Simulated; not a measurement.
A calculation on 2H WSe2 returned lattice constant a 3.236 Å, lattice parameter c 12.528 Å, equilibrium volume per atom 18.94 Å³/atom.

For reference: lattice constant a 3.282 Å (measured, 300 K, not corrected to a static lattice; as tabulated in arXiv:1605.07067); lattice parameter c 12.96 Å (measured, 300 K, not corrected to a static lattice; as tabulated in arXiv:1605.07067).

**Question.** Which level of theory produced these numbers?
A) PBEsol+SOC
B) r²SCAN+SOC
C) HSE06-D3(BJ)
D) rVV10

**Answer.** C, HSE06-D3(BJ)

The others give: r²SCAN+SOC 3.315 Å, 13.709 Å, 21.75 Å³/atom; PBEsol+SOC 3.270 Å, 13.218 Å, 20.40 Å³/atom; rVV10 3.352 Å, 13.181 Å, 21.37 Å³/atom.

Unless a cell is named, each level is at its own relaxed cell (HSE06-D3(BJ) 18.94, PBEsol+SOC 20.40, r²SCAN+SOC 21.74, rVV10 21.37 Å³/atom).

Caveats: for a layered or molecular solid the relaxed cell lies over 5 % above the published volume, where the minimum can be shallow (r²SCAN+SOC, rVV10); the cell comes from a level without a dispersion term, which matters for the spacing of layers, chains or molecules (r²SCAN+SOC, PBEsol+SOC). The program's density-functional and Hartree–Fock values are scalar-relativistic unless marked +SOC, with PAW data made under PBE.
